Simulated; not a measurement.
# CS+ (quartet): correlated methods under varied settings at distance C1–S2 = 2.693 Å

Aim: run CS+ (quartet) at one geometry under a spread of methods and options, and see what each costs and gives.

Method: the settings change from run to run; program: unnamed code, Gaussian basis.

15 further runs of the same task are left out: 10 that didn't finish, 5 set aside as unsound or not needed. Runs told in other sessions of the task aren't counted.

### Step 1. The geometry

The geometry derives from a PBE0/def2-TZVP stationary point (not a proven minimum). One bond is set to the value named and the two fragments are kept rigid.

2 atoms, charge 1, spin multiplicity 4.

Atoms are counted from 1 here; the program's logs count them from 0.

No contacts short enough for the rule that draws bonds.

### Step 2. CASSCF(3,4)/cc-pVDZ

in.yaml reads:

```yaml
crystal:
  periodic: [false, false, false]
  atoms:
    - {symbol: C, position_ang: [0.000000, 0.000000, 0.000000]}
    - {symbol: S, position_ang: [0.000000, 0.000000, 2.693000]}
basis:
  gaussian: {orbitals: cc-pVDZ}
total_charge: 1
magnetization: {spin_polarized: false, initial_magnetization: 3}
correlation: {active_space: {window: {electrons: 3, orbitals: 4}, states: [{multiplicity: 4, weights: [1, 1, 0.5, 1]}]}}
```

On the command line:

```sh
> dft run in.yaml --threads 1 --pin off --events-out ev --progress --plain --max-ram 2393MiB
```

Output:

```text
Functional definition: HF
  name "HF"
  cite "Fock, Z. Phys. 61, 126 (1930) doi:10.1007/BF01340294"
  parent pbe
  exchange = exact_x
  correlation = 0
578 factors; integrals over basis functions are off by at most 7.2e-8 eV
mean field evaluation 1: about -11831.6402 eV, gradient 9.8e0 eV
mean field evaluation 2: about -11831.6472 eV, gradient 9.8e0 eV
mean field evaluation 4: about -11832.3756 eV, gradient 1.0e0 eV
mean field evaluation 8: about -11832.3817 eV, gradient 1.6e-3 eV
mean field evaluation 16: about -11831.4160 eV, gradient 2.6e-1 eV
mean field evaluation 32: about -11830.5711 eV, gradient 1.5e-4 eV
mean field evaluation 64: about -11831.8546 eV, gradient 1.6e0 eV
mean field evaluation 96: about -11832.3850 eV, gradient 1.5e-1 eV
mean field evaluation 128: about -11832.3538 eV, gradient 2.3e0 eV
mean field evaluation 160: about -11831.4162 eV, gradient 1.0e-1 eV
mean field -11832.38169602 eV, -434.8320070523 hartree, gradient 8.9e-7 eV, S^2 3.750000; 18 other end points of the search recorded, 0 dependent functions left out
reference -11832.38169602 eV, -434.8320070523 hartree; 12, 9 occupied and 20, 23 virtual orbitals, 578 factors
state -11831.53960710 eV, -434.8010608553 hartree
state -11831.53960710 eV, -434.8010608553 hartree
state -11828.16016795 eV, -434.6768687571 hartree
state -11828.16016795 eV, -434.6768687571 hartree
an earlier search ended where averaged states of different weights were degenerate, so these states were given the mean of their weights and the orbitals were optimised with it
Total energy: -11830.09127603 eV, -434.7478356704 hartree
```

It took 0.99 s on 1 thread of Arm Neoverse V2, shared host.

From the report: 4 determinants; active occupations (of the averaged states) 0.79, 0.79, 0.71, 0.71.

### Step 3. CCSDT(Q)/B on UHF/STO-3G

in.yaml reads:

```yaml
crystal:
  periodic: [false, false, false]
  atoms:
    - {symbol: C, position_ang: [0.000000, 0.000000, 0.000000]}
    - {symbol: S, position_ang: [0.000000, 0.000000, 2.693000]}
basis:
  gaussian: {orbitals: STO-3G}
total_charge: 1
magnetization: {spin_polarized: true, initial_magnetization: 3}
correlation: {method: ccsdt_q_b, electrons: outside_noble_gas, diis_vectors: 2}
scf: {lower_state_search: off}
```

Same command.

Output, shortened:

```text
Functional definition: HF
  name "HF"
  cite "Fock, Z. Phys. 61, 126 (1930) doi:10.1007/BF01340294"
  parent pbe
[...]
208 factors; integrals over basis functions are off by at most 2.8e-8 eV
[...]
mean field -11704.10247515 eV, -430.1178326361 hartree, gradient 1.5e-6 eV, S^2 4.416420; 0 other end points of the search recorded, 0 dependent functions left out
6 core orbitals not correlated: weight in the atoms' cores, before any rotation towards them, 1.000 or more for the frozen orbitals, at most 0.000 for the correlated occupied ones
reference -11704.10247515 eV, -430.1178326361 hartree; 6, 3 occupied and 2, 5 virtual orbitals, 208 factors
second order -0.38745311 eV of doubles, -0.00000000 eV of singles
cycle   1  -0.56271161 eV  change   -2.0e-1 eV  update   5.5e-2
[...]
cycle  14  -1.46983488 eV  change    2.8e-7 eV  update   8.9e-8
perturbative correction 0.00029769 eV, 0.0000109398 hartree
WARN: these amplitudes may be one of several solutions (largest doubles amplitude 0.38, level shift 1.82 eV)
Total energy: -11705.57201235 eV, -430.1718371320 hartree
Checks for a lower state left out: stability, starts, cluster_reference, orbital_swaps, neighbouring_geometries, increment
```

Run time: 1.5 s. Hardware: 1 thread of Arm Neoverse V2, shared host.

From the report: ⟨S²⟩ of the determinant 4.416 (pure quartet: 3.75); correlation -1.4695 eV; T1 0.078; largest double amplitude 0.38. The determinant of CCSDT(Q)/B (⟨S²⟩ 4.42) is far from a pure spin state, so its energy mixes those of several spin states; high orders of coupled cluster remove much of that, low ones don't. The report flags that the cluster equations may have other roots.

### Step 4. BCCD(T)/aug-cc-pVDZ

in.yaml reads:

```yaml
crystal:
  periodic: [false, false, false]
  atoms:
    - {symbol: C, position_ang: [0.000000, 0.000000, 0.000000]}
    - {symbol: S, position_ang: [0.000000, 0.000000, 2.693000]}
basis:
  gaussian: {orbitals: aug-cc-pVDZ}
total_charge: 1
magnetization: {spin_polarized: false, initial_magnetization: 3}
hamiltonian: {xc: {name: B3LYP}}
correlation: {method: bccd_t, electrons: outside_noble_gas}
```

Launched as before.

Output, shortened:

```text
Functional definition: B3LYP
  name "B3LYP"
  cite "Stephens, Devlin, Chabalowski & Frisch, J. Phys. Chem. 98, 11623 (1994) doi:10.1021/j100096a001"
  cite "Becke, Phys. Rev. A 38, 3098 (1988) doi:10.1103/PhysRevA.38.3098"
  cite "Lee, Yang & Parr, Phys. Rev. B 37, 785 (1988) doi:10.1103/PhysRevB.37.785"
  cite "Vosko, Wilk & Nusair, Can. J. Phys. 58, 1200 (1980) doi:10.1139/p80-159"
[...]
520 factors; integrals over basis functions are off by at most 7.3e-4 eV
[...]
mean field -11854.68642008 eV, -435.6516905429 hartree, gradient 1.7e-7 eV, S^2 3.750000; 6 other end points of the search recorded, 0 dependent functions left out
unrestricted determinant -11832.98636261 eV, -434.8542281397 hartree, S^2 4.2915
6 core orbitals not correlated: weight in the atoms' cores, before any rotation towards them, 1.000 or more for the frozen orbitals, at most 0.000 for the correlated occupied ones
reference -11832.01485948 eV, -434.8185260580 hartree; 6, 3 occupied and 38, 41 virtual orbitals, 520 factors
second order -4.63091830 eV of doubles, -0.46405545 eV of singles
cycle   1  -5.45721672 eV  change   -3.8e-1 eV  update   1.4e-1
[...]
cycle  18  -6.04178536 eV  change   -9.1e-6 eV  update   1.1e-5
perturbative correction -0.24795345 eV, -0.0091121212 hartree
Total energy: -11838.30459829 eV, -435.0496696960 hartree
```

It took 2.9 s on 1 thread of Arm Neoverse V2, shared host.

From the report: correlation -6.2897 eV; largest double amplitude 0.17.

### Step 5. BCCD(T)/STO-3G

in.yaml reads:

```yaml
crystal:
  periodic: [false, false, false]
  atoms:
    - {symbol: C, position_ang: [0.000000, 0.000000, 0.000000]}
    - {symbol: S, position_ang: [0.000000, 0.000000, 2.693000]}
basis:
  gaussian: {orbitals: STO-3G}
total_charge: 1
magnetization: {spin_polarized: true, initial_magnetization: 3}
hamiltonian: {xc: {name: B3LYP}}
correlation: {method: bccd_t, electrons: outside_noble_gas}
accuracy: high
scf: {lower_state_search: off}
```

Launched as before.

Output, shortened:

```text
Functional definition: B3LYP
  name "B3LYP"
  cite "Stephens, Devlin, Chabalowski & Frisch, J. Phys. Chem. 98, 11623 (1994) doi:10.1021/j100096a001"
  cite "Becke, Phys. Rev. A 38, 3098 (1988) doi:10.1103/PhysRevA.38.3098"
  cite "Lee, Yang & Parr, Phys. Rev. B 37, 785 (1988) doi:10.1103/PhysRevB.37.785"
  cite "Vosko, Wilk & Nusair, Can. J. Phys. 58, 1200 (1980) doi:10.1139/p80-159"
[...]
214 factors; integrals over basis functions are off by at most 2.0e-8 eV
[...]
mean field -11723.45737061 eV, -430.8291119250 hartree, gradient 4.4e-8 eV, S^2 3.948929; 0 other end points of the search recorded, 0 dependent functions left out
6 core orbitals not correlated: weight in the atoms' cores, before any rotation towards them, 1.000 or more for the frozen orbitals, at most 0.000 for the correlated occupied ones
reference -11703.56429705 eV, -430.0980549557 hartree; 6, 3 occupied and 2, 5 virtual orbitals, 214 factors
second order -0.87512790 eV of doubles, -0.16136542 eV of singles
cycle   1  -1.05881169 eV  change   -3.3e-1 eV  update   6.6e-2
[...]
cycle  53  -1.97249409 eV  change  -4.1e-10 eV  update  4.9e-10
perturbative correction -0.01083636 eV, -0.0003982290 hartree
WARN: these amplitudes may be one of several solutions (largest doubles amplitude 0.33, level shift 6.94 eV)
Total energy: -11705.54762750 eV, -430.1709410053 hartree
Checks for a lower state left out: stability, starts, cluster_reference, orbital_swaps, neighbouring_geometries, increment
```

Wall time 0.81 s (1 thread of Arm Neoverse V2, shared host).

From the report: ⟨S²⟩ of the determinant 3.949 (pure quartet: 3.75); correlation -1.9833 eV; largest double amplitude 0.33. The report flags that the cluster equations may have other roots.

### Step 6. NEVPT4(SD)(5,5)/6-31G

in.yaml reads:

```yaml
crystal:
  periodic: [false, false, false]
  atoms:
    - {symbol: C, position_ang: [0.000000, 0.000000, 0.000000]}
    - {symbol: S, position_ang: [0.000000, 0.000000, 2.693000]}
basis:
  gaussian: {orbitals: 6-31G, fitting: {mean_field: def2-universal-jkfit}}
total_charge: 1
magnetization: {spin_polarized: false, initial_magnetization: 3}
correlation: {method: fic_nevpt4_sd, electrons: all, active_space: {window: {electrons: 5, orbitals: 5}}}
```

The command is unchanged.

Output, shortened:

```text
Functional definition: HF
  name "HF"
  cite "Fock, Z. Phys. 61, 126 (1930) doi:10.1007/BF01340294"
  parent pbe
[...]
203 factors; integrals over basis functions are off by at most 2.8e-3 eV
[...]
mean field -11831.53790033 eV, -434.8009981327 hartree, gradient 7.0e-7 eV, S^2 3.750000; 21 other end points of the search recorded, 0 dependent functions left out
reference -11831.53790033 eV, -434.8009981327 hartree; 12, 9 occupied and 10, 13 virtual orbitals, 203 factors
state -11832.60008153 eV, -434.8400325718 hartree
state -11832.60008153 eV, -434.8400325718 hartree; corrected -11834.31205061 eV, -434.9029462749 hartree
state -11832.12946931 eV, -434.8227378916 hartree
state -11832.12946931 eV, -434.8227378916 hartree; corrected -11834.01696630 eV, -434.8921021269 hartree
state -11832.60008153 eV, -434.8400325718 hartree; corrected -11834.31205061 eV, -434.9029462749 hartree
Total energy: -11834.31205061 eV, -434.9029462749 hartree
```

It took 1.4 s on 1 thread of Arm Neoverse V2, shared host.

From the report: 9 determinants; active occupations 1.70, 1.02, 1.00, 0.98, 0.30.

### Step 7. MP2 on UHF/6-31G

in.yaml reads:

```yaml
crystal:
  periodic: [false, false, false]
  atoms:
    - {symbol: C, position_ang: [0.000000, 0.000000, 0.000000]}
    - {symbol: S, position_ang: [0.000000, 0.000000, 2.693000]}
basis:
  gaussian: {orbitals: 6-31G}
total_charge: 1
magnetization: {spin_polarized: true, initial_magnetization: 3}
correlation: {method: mp2, electrons: outside_noble_gas}
```

Launched as before.

Output, shortened:

```text
Functional definition: HF
  name "HF"
  cite "Fock, Z. Phys. 61, 126 (1930) doi:10.1007/BF01340294"
  parent pbe
[...]
267 factors; integrals over basis functions are off by at most 1.8e-4 eV
[...]
mean field -11831.91124600 eV, -434.8147183329 hartree, gradient 8.7e-6 eV, S^2 4.290455; 20 other end points of the search recorded, 0 dependent functions left out
6 core orbitals not correlated: weight in the atoms' cores, before any rotation towards them, 1.000 or more for the frozen orbitals, at most 0.000 for the correlated occupied ones
reference -11831.91124600 eV, -434.8147183329 hartree; 6, 3 occupied and 10, 13 virtual orbitals, 267 factors
second order -1.23977955 eV of doubles, -0.00000000 eV of singles
Total energy: -11833.15102554 eV, -434.8602793909 hartree
```

Run time: 0.51 s. Hardware: 1 thread of Arm Neoverse V2, shared host.

From the report: ⟨S²⟩ of the determinant 4.290 (pure quartet: 3.75). The determinant of MP2 (⟨S²⟩ 4.29) is far from a pure spin state, so its energy mixes those of several spin states; that is harmless only where they are near-degenerate.

### Step 8. CCSDT(Q)/STO-3G

in.yaml reads:

```yaml
crystal:
  periodic: [false, false, false]
  atoms:
    - {symbol: C, position_ang: [0.000000, 0.000000, 0.000000]}
    - {symbol: S, position_ang: [0.000000, 0.000000, 2.693000]}
basis:
  gaussian: {orbitals: STO-3G}
total_charge: 1
magnetization: {spin_polarized: true, initial_magnetization: 3}
hamiltonian: {xc: {name: B3LYP}}
correlation: {method: ccsdt_q, electrons: valence, diis_vectors: 12}
```

The command is unchanged.

Output, shortened:

```text
Functional definition: B3LYP
  name "B3LYP"
  cite "Stephens, Devlin, Chabalowski & Frisch, J. Phys. Chem. 98, 11623 (1994) doi:10.1021/j100096a001"
  cite "Becke, Phys. Rev. A 38, 3098 (1988) doi:10.1103/PhysRevA.38.3098"
  cite "Lee, Yang & Parr, Phys. Rev. B 37, 785 (1988) doi:10.1103/PhysRevB.37.785"
  cite "Vosko, Wilk & Nusair, Can. J. Phys. 58, 1200 (1980) doi:10.1139/p80-159"
[...]
208 factors; integrals over basis functions are off by at most 2.8e-8 eV
[...]
mean field -11723.45728157 eV, -430.8291086531 hartree, gradient 5.9e-6 eV, S^2 3.948926; 4 other end points of the search recorded, 0 dependent functions left out
6 core orbitals not correlated: weight in the atoms' cores, before any rotation towards them, 1.000 or more for the frozen orbitals, at most 0.000 for the correlated occupied ones
reference -11703.56428969 eV, -430.0980546852 hartree; 6, 3 occupied and 2, 5 virtual orbitals, 208 factors
second order -0.87513467 eV of doubles, -0.16136862 eV of singles
cycle   1  -1.05951386 eV  change   -3.3e-1 eV  update   6.4e-2
[...]
cycle  40  -1.98793505 eV  change    2.8e-7 eV  update   3.3e-7
perturbative correction 0.00142564 eV, 0.0000523914 hartree
WARN: these amplitudes may be one of several solutions (largest doubles amplitude 0.33, level shift 6.94 eV)
Total energy: -11705.55079909 eV, -430.1710575593 hartree
```

It took 2.2 s on 1 thread of Arm Neoverse V2, shared host.

From the report: ⟨S²⟩ of the determinant 3.949 (pure quartet: 3.75); correlation -1.9865 eV; T1 0.036; largest double amplitude 0.33. The orbitals are Kohn-Sham ones, so correlation energy and T1 don't compare with those on Hartree-Fock orbitals. The report flags that the cluster equations may have other roots.

### Step 9. BCCD(T) on ROHF/cc-pVDZ

in.yaml reads:

```yaml
crystal:
  periodic: [false, false, false]
  atoms:
    - {symbol: C, position_ang: [0.000000, 0.000000, 0.000000]}
    - {symbol: S, position_ang: [0.000000, 0.000000, 2.693000]}
basis:
  gaussian: {orbitals: cc-pVDZ}
total_charge: 1
magnetization: {spin_polarized: false, initial_magnetization: 3}
correlation: {method: bccd_t, electrons: outside_noble_gas}
```

The command is unchanged.

Output, shortened:

```text
Functional definition: HF
  name "HF"
  cite "Fock, Z. Phys. 61, 126 (1930) doi:10.1007/BF01340294"
  parent pbe
[...]
327 factors; integrals over basis functions are off by at most 7.1e-4 eV
[...]
mean field -11832.38165465 eV, -434.8320055320 hartree, gradient 9.0e-7 eV, S^2 3.750000; 22 other end points of the search recorded, 0 dependent functions left out
[...]
determinant -11832.38165465 eV, -434.8320055320 hartree, with singles and doubles -11837.82544647 eV, -435.0320611913 hartree
determinant -11831.41623403 eV, -434.7965269787 hartree, with singles and doubles -11836.64171977 eV, -434.9885600376 hartree
determinant -11831.35445212 eV, -434.7942565353 hartree, with singles and doubles -11836.54770060 eV, -434.9851048969 hartree
determinant -11831.34589854 eV, -434.7939421972 hartree, with singles and doubles -11836.70151281 eV, -434.9907573913 hartree
[...]
determinant -11832.13400218 eV, -434.8229044718 hartree, with singles and doubles -11837.83209468 eV, -435.0323055086 hartree
determinant -11832.13400218 eV, -434.8229044718 hartree, with singles and doubles -11837.84560121 eV, -435.0328018646 hartree
determinant -11832.38165465 eV, -434.8320055320 hartree, with singles and doubles -11837.84314509 eV, -435.0327116037 hartree
unrestricted determinant -11832.89941187 eV, -434.8510327588 hartree, S^2 4.2890
6 core orbitals not correlated: weight in the atoms' cores, before any rotation towards them, 1.000 or more for the frozen orbitals, at most 0.000 for the correlated occupied ones
reference -11832.38165465 eV, -434.8320055320 hartree; 6, 3 occupied and 20, 23 virtual orbitals, 327 factors
second order -3.99194528 eV of doubles, -0.15835554 eV of singles
cycle   1  -5.48320582 eV  change   -2.2e-2 eV  update   3.6e-2
[...]
cycle  19  -5.46970442 eV  change   -3.6e-8 eV  update   3.0e-6
perturbative correction -0.22441498 eV, -0.0082470984 hartree
Total energy: -11838.07577405 eV, -435.0412605603 hartree
```

Run time: 3.3 s. Hardware: 1 thread of Arm Neoverse V2, shared host.

From the report: correlation -5.6941 eV; largest double amplitude 0.18.

(Continued in part 2 of 2.)
